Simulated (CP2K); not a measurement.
# PBE0/def2-SVP run of C3H8 (SMILES CCC)

Aim: the energy change on altering one bond length of C3H8 at PBE0/def2-SVP, from 2 runs. 

Program for the calculation: CP2K 2026.2.

**Experimental background.**

From NIST CCCBDB, for the gas: dipole moment 0.08 D.

The results are compared with them further down.

### 1 Starting point

C3H8 has 11 atoms, charge 0, and is taken as a singlet. As SMILES, `CCC`. Geometry: relaxed at PBE0-D4/def2-TZVP.

Bond lengths: C1–C2 1.519 Å, C2–C3 1.519 Å, C1–H4 1.094 Å, C1–H5 1.094 Å, C1–H6 1.093 Å, C2–H7 1.095 Å, C2–H8 1.095 Å, C3–H9 1.093 Å, C3–H10 1.094 Å, C3–H11 1.094 Å. Some angles: C1–C2–C3 112.7°, C1–C2–H7 109.5°, C1–C2–H8 109.5°, C3–C2–H7 109.5°, C3–C2–H8 109.5°, C2–C1–H4 111.1°, C2–C1–H5 111.1°, C2–C1–H6 111.7°, C2–C3–H9 111.7°, C2–C3–H10 111.0°.

### 2 A single-point energy at PBE0/def2-SVP

qs.inp

```
&global
   project_name qs
   run_type ENERGY
   print_level MEDIUM
&end global

&force_eval
   method QS
   &dft
      basis_set_file_name ./def2_svp.basis
      potential_file_name POTENTIAL
      charge 0
      multiplicity 1
      &qs
         method GAPW
         eps_default 1.0E-10
      &end qs
      &mgrid
         cutoff 280
         rel_cutoff 50
         ngrids 4
      &end mgrid
      &poisson
         periodic NONE
         poisson_solver MULTIPOLE
      &end poisson
      &scf
         scf_guess ATOMIC
         eps_scf 1.0E-07
         max_scf 150
         added_mos 3
         &diagonalization
            algorithm STANDARD
         &end diagonalization
         &mixing
            method DIRECT_P_MIXING
            alpha 0.4
         &end mixing
      &end scf
      &xc
         &xc_functional
            &hyb_gga_xc_pbeh
            &end hyb_gga_xc_pbeh
         &end xc_functional
         &hf
            fraction 0.25
            &screening
               eps_schwarz 1.0E-10
               screen_on_initial_p F
            &end screening
            &interaction_potential
               potential_type COULOMB
            &end interaction_potential
            &memory
               max_memory 1050
            &end memory
         &end hf
      &end xc
      &print
         &moments
            periodic F
            reference COM
            max_moment 1
         &end moments
         &mo ON
            energies T
            occupation_numbers T
            ndigits 6
            &each
               qs_scf 0
            &end each
            add_last NUMERIC
         &end mo
         &lowdin ON
         &end lowdin
         &hirshfeld OFF
         &end hirshfeld
         &mo_molden ON
            ndigits 8
         &end mo_molden
      &end print
   &end dft
   &subsys
      &cell
         abc [angstrom] 10.3 10.2 9.6
         periodic NONE
      &end cell
      &coord
         C     -0.832500     0.724300    -0.658500
         C     -0.124000     0.185100     0.572600
         C      0.924300    -0.861400     0.234500
         H     -1.340400    -0.077400    -1.202300
         H     -0.122300     1.189000    -1.348600
         H     -1.581700     1.475200    -0.396800
         H      0.347000     1.012100     1.114700
         H     -0.861000    -0.244700     1.259400
         H      1.423000    -1.237800     1.130800
         H      1.692700    -0.448800    -0.425700
         H      0.475000    -1.715700    -0.280200
      &end coord
      &topology
         &center_coordinates
         &end center_coordinates
      &end topology
      &kind C
         basis_set def2-SVP
         potential ALL
         lebedev_grid 194
         radial_grid 100
      &end kind
      &kind H
         basis_set def2-SVP
         potential ALL
         lebedev_grid 194
         radial_grid 100
      &end kind
   &end subsys
&end force_eval
```

The run is started by

```console
$ OMP_NUM_THREADS=1 cp2k.psmp qs.inp > qs.out
```

Standard output:

```text
CP2K| version string:                                       CP2K version 2026.2
[...]
 GLOBAL| Method name                                                        CP2K
[...]
 GLOBAL| Run type                                                         ENERGY
[...]
 DFT| Spin restricted Kohn-Sham (RKS) calculation                            RKS
 DFT| Multiplicity                                                             1
[...]
 DFT| Charge                                                                   0
[...]
 FUNCTIONAL| HYB_GGA_XC_PBEH:
[...]
 QS| Method:                                                                GAPW
[...]
 QS| Density cutoff [a.u.]:                                                140.0
[...]
 QS| Relative density cutoff [a.u.]:                                        25.0
[...]
                             - Atoms:                                         11
[...]
                             - Spherical basis functions:                     82
[...]
 Number of electrons:                                                         26
[...]
     1 P_Mix/Diag. 0.40E+00    5.3     0.51222791      -119.4068862680 -1.19E+02
[...]
    14 DIIS/Diag.  0.35E-07    2.5     0.00000001      -118.9009421508 -5.26E-13
  *** SCF run converged in    14 steps ***
[...]
  Overlap energy of the core charge distribution:               0.00000649823934
  Self energy of the core charge distribution:                -98.62203152810876
  Core Hamiltonian energy:                                    -17.81061300229543
  Hartree energy:                                              40.09630445744916
  Exchange-correlation energy:                                 -6.89114730292421
  Hartree-Fock Exchange energy:                                -4.59251049862287
[...]
                     Mulliken Population Analysis
 #  Atom  Element  Kind  Atomic population                           Net charge
       1     C        1          6.086568                             -0.086568
       2     C        1          6.125710                             -0.125710
       3     C        1          6.086655                             -0.086655
       4     H        2          0.963864                              0.036136
       5     H        2          0.963845                              0.036155
       6     H        2          0.960189                              0.039811
       7     H        2          0.962663                              0.037337
       8     H        2          0.962633                              0.037367
       9     H        2          0.960133                              0.039867
      10     H        2          0.963870                              0.036130
      11     H        2          0.963870                              0.036130
 # Total charge                             26.000000                  0.000000
[...]
  Dipole moment [Debye]
    X= -0.1141062E-01 Y=  0.1689539E-01 Z=  0.5208122E-01  Total=      0.0559295
 ENERGY| Total FORCE_EVAL ( QS ) energy [hartree]           -118.900942150835746
[...]
```

Wall time 42 s (1 thread of Intel Xeon Platinum 8259CL at 2.50GHz (Skylake/Cascade Lake), shared host); peak memory 0.65 GiB.

### 3 The distorted shape at the same level

run.inp

```
&GLOBAL
 PROJECT run
 RUN_TYPE ENERGY
 PRINT_LEVEL MEDIUM
&END GLOBAL

&FORCE_EVAL
 METHOD QS
 &DFT
  BASIS_SET_FILE_NAME ./def2_svp.basis
  POTENTIAL_FILE_NAME POTENTIAL
  &QS
   METHOD GAPW
   EPS_DEFAULT 1.0E-10
  &END QS
  &MGRID
   CUTOFF 280
   REL_CUTOFF 50
   NGRIDS 4
  &END MGRID
  &POISSON
   PERIODIC NONE
   POISSON_SOLVER MULTIPOLE
  &END POISSON
  &SCF
   SCF_GUESS ATOMIC
   EPS_SCF 1.0E-06
   MAX_SCF 30
   &OT
    MINIMIZER DIIS
    PRECONDITIONER FULL_SINGLE_INVERSE
   &END OT
   &OUTER_SCF
    EPS_SCF 1.0E-06
    MAX_SCF 8
   &END OUTER_SCF
  &END SCF
  &XC
   &XC_FUNCTIONAL
    &HYB_GGA_XC_PBEH
    &END HYB_GGA_XC_PBEH
   &END XC_FUNCTIONAL
   &HF
    FRACTION 0.25
    &SCREENING
     EPS_SCHWARZ 1.0E-10
    &END SCREENING
    &MEMORY
     MAX_MEMORY 1050
    &END MEMORY
   &END HF
  &END XC
  &PRINT
   &MOMENTS
    PERIODIC F
    REFERENCE COM
    MAX_MOMENT 1
   &END MOMENTS
   &MO_CUBES
    NLUMO 3
    NHOMO -1
    WRITE_CUBE F
   &END MO_CUBES
   &LOWDIN ON
   &END LOWDIN
   &HIRSHFELD OFF
   &END HIRSHFELD
  &END PRINT
 &END DFT
 &SUBSYS
  &CELL
   ABC 10.9 10.8 9.6
   PERIODIC NONE
  &END CELL
  &COORD
   C      4.861691     5.944179     4.186100
   C      5.570191     5.404979     5.417200
   C      6.618491     4.358479     5.079100
   H      4.353791     5.142479     3.642300
   H      5.571891     6.408879     3.496000
   H      3.513109     7.295821     4.657168
   H      6.041191     6.231979     5.959300
   H      4.833191     4.975179     6.104000
   H      7.117191     3.982079     5.975400
   H      7.386891     4.771079     4.418900
   H      6.169191     3.504179     4.564400
  &END COORD
  &KIND C
   BASIS_SET def2-SVP
   POTENTIAL ALL
   LEBEDEV_GRID 194
   RADIAL_GRID 100
  &END KIND
  &KIND H
   BASIS_SET def2-SVP
   POTENTIAL ALL
   LEBEDEV_GRID 194
   RADIAL_GRID 100
  &END KIND
 &END SUBSYS
&END FORCE_EVAL
```

The run is started by

```console
$ OMP_NUM_THREADS=1 cp2k.psmp -i run.inp > run.out 2>&1
```

Standard output:

```text
CP2K| version string:                                       CP2K version 2026.2
[...]
 GLOBAL| Method name                                                        CP2K
[...]
 GLOBAL| Run type                                                         ENERGY
[...]
 DFT| Spin restricted Kohn-Sham (RKS) calculation                            RKS
 DFT| Multiplicity                                                             1
[...]
 DFT| Charge                                                                   0
[...]
 FUNCTIONAL| HYB_GGA_XC_PBEH:
[...]
 QS| Method:                                                                GAPW
[...]
 QS| Density cutoff [a.u.]:                                                140.0
[...]
 QS| Relative density cutoff [a.u.]:                                        25.0
[...]
                             - Atoms:                                         11
[...]
                             - Spherical basis functions:                     82
[...]
 Number of electrons:                                                         26
[...]
     1 OT DIIS     0.80E-01    5.4     0.46383259      -113.2032230650 -1.13E+02
[...]
     5 OT DIIS     0.80E-01    3.1     0.00000090      -118.7748165097 -1.21E-11
  *** SCF run converged in     5 steps ***
[...]
  Overlap energy of the core charge distribution:               0.00000567638337
  Self energy of the core charge distribution:                -98.62203152810876
  Core Hamiltonian energy:                                    -18.18480037371425
  Hartree energy:                                              40.43730855116173
  Exchange-correlation energy:                                 -6.75893383037269
  Hartree-Fock Exchange energy:                                -4.54145825747793
[...]
                     Mulliken Population Analysis
 #  Atom  Element  Kind  Atomic population                           Net charge
       1     C        1          6.122355                             -0.122355
       2     C        1          6.100296                             -0.100296
       3     C        1          6.102910                             -0.102910
       4     H        2          0.936983                              0.063017
       5     H        2          0.936967                              0.063033
       6     H        2          1.045411                             -0.045411
       7     H        2          0.946636                              0.053364
       8     H        2          0.946632                              0.053368
       9     H        2          0.947374                              0.052626
      10     H        2          0.957229                              0.042771
      11     H        2          0.957207                              0.042793
 # Total charge                             26.000000                 -0.000000
[...]
  Dipole moment [Debye]
    X=  0.9767308E+00 Y= -0.9381344E+00 Z=  0.1005275E-01  Total=      1.3543265
[...]
 HOMO - LUMO gap [eV] :    6.235039
 ENERGY| Total FORCE_EVAL ( QS ) energy [hartree]           -118.774816509691306
[...]
```

Run time: 3.3 min. Hardware: 1 thread of Intel Xeon Platinum 8259CL at 2.50GHz (Skylake/Cascade Lake), shared host; peak memory 0.73 GiB.

### 4 What came out

Level: PBE0/def2-SVP.

| quantity | value |
| --- | --- |
| first shape: total energy | -118.90094 Eh |
| first shape: dipole moment | 0.06 D |
| first shape: HOMO energy | -9.07 eV |
| first shape: LUMO energy | 1.95 eV |
| first shape: HOMO–LUMO gap | 11.03 eV |
| distorted shape: total energy | -118.77482 Eh |
| distorted shape: dipole moment | 1.35 D |
| distorted shape: HOMO energy | -7.58 eV |
| distorted shape: LUMO energy | -1.35 eV |
| distorted shape: HOMO–LUMO gap | 6.24 eV |
| energy change with the C1–H6 bond stretched from 1.093 to 1.967 Å | 3.432 eV |

In words: With the C1–H6 bond stretched from 1.093 to 1.967 Å the energy rises by 3.43 eV (79 kcal/mol). The first shape isn't relaxed at this level, so the change isn't measured from a minimum. A restricted reference can't describe the breaking bond well at this length. The measured dipole moment is 0.08 D (NIST CCCBDB); the computed value is 0.02 D (30 %) too low.
